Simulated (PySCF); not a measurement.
# SiH2O (oxosilane) at B2PLYP/STO-3G

What is the vertical ionisation energy of SiH2O (oxosilane) at B2PLYP/STO-3G? Input form: a Python script.

Program for the calculation: PySCF 2.14.0.

18 further runs of the same task are left out: 8 that didn't finish, 10 set aside as unsound or not needed.

## (1) The molecule

SiH2O has 4 atoms, charge 0, and is taken as a singlet. SMILES: `O=[SiH2]`. The shape is that of a PBE0-D4/def2-TZVP optimisation.

Bond lengths: O1–Si2 1.516 Å, Si2–H3 1.485 Å, Si2–H4 1.486 Å. Angles: O1–Si2–H3 124.0°, O1–Si2–H4 124.0°, H3–Si2–H4 111.9°.

## (2) A single-point energy at B2PLYP/STO-3G

input.py

```python
# O=[SiH2]
from pyscf import gto, dft, mp

mol = gto.Mole()
mol.atom = '''
O     -0.535170     0.781402     2.776953
Si    -0.012661     0.018519     0.065951
H      0.831291    -2.543571    -0.710915
H     -0.283459     1.743650    -2.132178
'''
mol.basis = 'sto-3g'
mol.verbose = 3
mol.max_memory = 1860
mol.unit = 'bohr'
mol.build()

myscf = dft.RKS(mol)
myscf.xc = '0.53*HF + 0.47*B88, 0.73*LYP'
myscf.grids.level = 5
myscf.conv_tol = 1e-10
myscf.kernel()
if not myscf.converged:
    myscf = myscf.newton().run(myscf.mo_coeff, myscf.mo_occ)

pt = mp.MP2(myscf, frozen=6).run()
e_final = myscf.e_tot + 0.27 * pt.e_corr
print('PT2 part  %.8f' % (0.27 * pt.e_corr))
print('E(%s) = %.9f' % ('B2PLYP', e_final))
```

Run with:

```sh
OMP_NUM_THREADS=1 python input.py
```

What it wrote:

```text
converged SCF energy = -361.149508508499
E(RMP2) = -361.318883532907  E_corr = -0.169375024407476
E(SCS-RMP2) = -361.323965095725  E_corr = -0.17445658722592
PT2 part  -0.04573126
E(B2PLYP) = -361.195239765
```

Wall time 1.8 s (1 thread of Arm Neoverse V2, shared host); peak memory 0.19 GiB.

## (3) The doublet cation

geometry.xyz

```xyz
4

O     -0.283200     0.413500     1.469500
Si    -0.006700     0.009800     0.034900
H      0.439900    -1.346000    -0.376200
H     -0.150000     0.922700    -1.128300
```

calc.py

```python
from pyscf import gto, dft, mp

mol = gto.Mole()
mol.atom = 'geometry.xyz'
mol.verbose = 4
mol.max_memory = 1860
mol.charge = 1
mol.basis = 'sto-3g'
mol.spin = 1
mol.build()

myscf = dft.UKS(mol, xc='0.53*HF + 0.47*B88, 0.73*LYP')
myscf.grids.level = 5
myscf.conv_tol = 1e-10
myscf.kernel()
if not myscf.converged:
    myscf = myscf.newton().run(myscf.mo_coeff, myscf.mo_occ)

pt = mp.MP2(myscf, frozen=6).run()
e_final = myscf.e_tot + 0.27 * pt.e_corr
print('PT2 part  %.8f' % (0.27 * pt.e_corr))
print('E(%s) = %.9f' % ('B2PLYP', e_final))
```

Run with:

```sh
OMP_NUM_THREADS=1 python calc.py
```

What it wrote:

```text
PySCF version 2.14.0

[INPUT] num. atoms = 4
[INPUT] num. electrons = 23
[INPUT] charge = 1
[INPUT] spin (= nelec alpha-beta = 2S) = 1
[INPUT] symmetry False subgroup None
[INPUT] Mole.unit = angstrom
[INPUT] Symbol           X                Y                Z      unit          X                Y                Z       unit  Magmom
[INPUT]  1 O     -0.283200000000   0.413500000000   1.469500000000 AA   -0.535170438477   0.781401752508   2.776952540048 Bohr   0.0
[INPUT]  2 Si    -0.006700000000   0.009800000000   0.034900000000 AA   -0.012661165035   0.018519316021   0.065951441747 Bohr   0.0
[INPUT]  3 H      0.439900000000  -1.346000000000  -0.376200000000 AA    0.831290522196  -2.543571363665  -0.710914968061 Bohr   0.0
[INPUT]  4 H     -0.150000000000   0.922700000000  -1.128300000000 AA   -0.283458918685   1.743650295136  -2.132177986347 Bohr   0.0

nuclear repulsion = 52.4847900192363
number of shells = 10
number of NR pGTOs = 48
number of NR cGTOs = 16
basis = sto-3g
ecp = {}

******** <class 'pyscf.dft.uks.UKS'> ********
method = UKS
initial guess = minao
damping factor = 0
level_shift factor = 0
DIIS = <class 'pyscf.scf.diis.CDIIS'>
diis_start_cycle = 1
diis_space = 8
diis_damp = 0
SCF conv_tol = 1e-10
SCF conv_tol_grad = None
SCF max_cycles = 50
direct_scf = True
direct_scf_tol = 1e-13
number electrons alpha = 12  beta = 11
XC library pyscf.dft.libxc version 7.0.0
    S. Lehtola, C. Steigemann, M. J.T. Oliveira, and M. A.L. Marques.,  SoftwareX 7, 1–5 (2018)
XC functionals = 0.53*HF + 0.47*B88, 0.73*LYP
    A. D. Becke.,  Phys. Rev. A 38, 3098 (1988)
    C. Lee, W. Yang, and R. G. Parr.,  Phys. Rev. B 37, 785 (1988)
    B. Miehlich, A. Savin, H. Stoll, and H. Preuss.,  Chem. Phys. Lett. 157, 200 (1989)
radial grids:
    Treutler-Ahlrichs [JCP 102, 346 (1995); DOI:10.1063/1.469408] (M4) radial grids

becke partition: Becke, JCP 88, 2547 (1988); DOI:10.1063/1.454033
pruning grids: <function nwchem_prune>
grids dens level: 5
symmetrized grids: False
atomic radii adjust function: <function treutler_atomic_radii_adjust>
small_rho_cutoff = 0
Set gradient conv threshold to 1e-05
tot grids = 133616
init E= -360.96293710701
[... the frontier-level lines of each cycle are left out ...]

cycle= 1 E= -360.582751195773  delta_E= 0.38  |g|= 0.549  |ddm|= 1.72
cycle= 2 E= -359.536741155315  delta_E= 1.05  |g|= 1.44  |ddm|= 2.32
cycle= 3 E= -360.876147521221  delta_E= -1.34  |g|= 0.214  |ddm|= 1.57
cycle= 4 E= -360.916315684106  delta_E= -0.0402  |g|= 0.0609  |ddm|= 0.312
cycle= 5 E= -360.921852386353  delta_E= -0.00554  |g|= 0.0245  |ddm|= 0.21
cycle= 6 E= -360.922281438652  delta_E= -0.000429  |g|= 0.0114  |ddm|= 0.0602
cycle= 7 E= -360.922475778197  delta_E= -0.000194  |g|= 0.00161  |ddm|= 0.0391
cycle= 8 E= -360.922478630448  delta_E= -2.85e-06  |g|= 0.000853  |ddm|= 0.00321
cycle= 9 E= -360.922479368325  delta_E= -7.38e-07  |g|= 0.000149  |ddm|= 0.00164
cycle= 10 E= -360.922479433861  delta_E= -6.55e-08  |g|= 8.33e-05  |ddm|= 0.000885
cycle= 11 E= -360.922479451187  delta_E= -1.73e-08  |g|= 1.82e-05  |ddm|= 0.000363
cycle= 12 E= -360.922479451965  delta_E= -7.78e-10  |g|= 8.25e-06  |ddm|= 8.97e-05
cycle= 13 E= -360.922479452056  delta_E= -9.15e-11  |g|= 1.63e-07  |ddm|= 2.46e-05
Extra cycle  E= -360.922479452056  delta_E= 1.14e-13  |g|= 7.19e-08  |ddm|= 4.46e-07
converged SCF energy = -360.922479452056  <S^2> = 0.76481444  2S+1 = 2.01476

******** <class 'pyscf.mp.ump2.UMP2'> ********
nocc = (np.int64(6), np.int64(5)), nmo = (10, 10)
frozen orbitals 6
E(UMP2) = -361.020752758468  E_corr = -0.0982733064116045
E(SCS-UMP2) = -361.025474939057  E_corr = -0.102995487001538
E_corr(same-spin) = -0.0172297854142937
E_corr(oppo-spin) = -0.0810435209973108
PT2 part  -0.02653379
E(B2PLYP) = -360.949013245
```

Wall time 3.3 s (1 thread of Arm Neoverse V2, shared host); peak memory 0.19 GiB.

## (4) Outcome

At B2PLYP/STO-3G, 6 core orbitals frozen:

```
                                                                quantity          value
                                             singlet SiH2O: total energy  -361.19524 Eh
                                 singlet SiH2O: dipole moment (SCF part)         1.92 D
                        singlet SiH2O: HOMO energy (SCF part's orbitals)       -5.47 eV
                        singlet SiH2O: LUMO energy (SCF part's orbitals)        4.48 eV
                      singlet SiH2O: HOMO–LUMO gap (SCF part's orbitals)        9.95 eV
                                            doublet cation: total energy  -360.94901 Eh
doublet cation: HOMO energy (SCF part's orbitals) (highest over α and β)      -17.29 eV
 doublet cation: LUMO energy (SCF part's orbitals) (lowest over α and β)       -7.04 eV
                                                    doublet cation: ⟨S²⟩          0.765
                      vertical ionisation energy (to the doublet cation)       6.700 eV
```

What this shows: The vertical ionisation energy comes to 6.70 eV (646 kJ/mol). The negative HOMO energy of the first species, 5.47 eV, lies 1.23 eV below that difference. In a minimal basis such a difference can be off by several eV, whatever the method. Mulliken charges (singlet SiH2O) run from -0.42 on O1 to +0.69 on Si2.
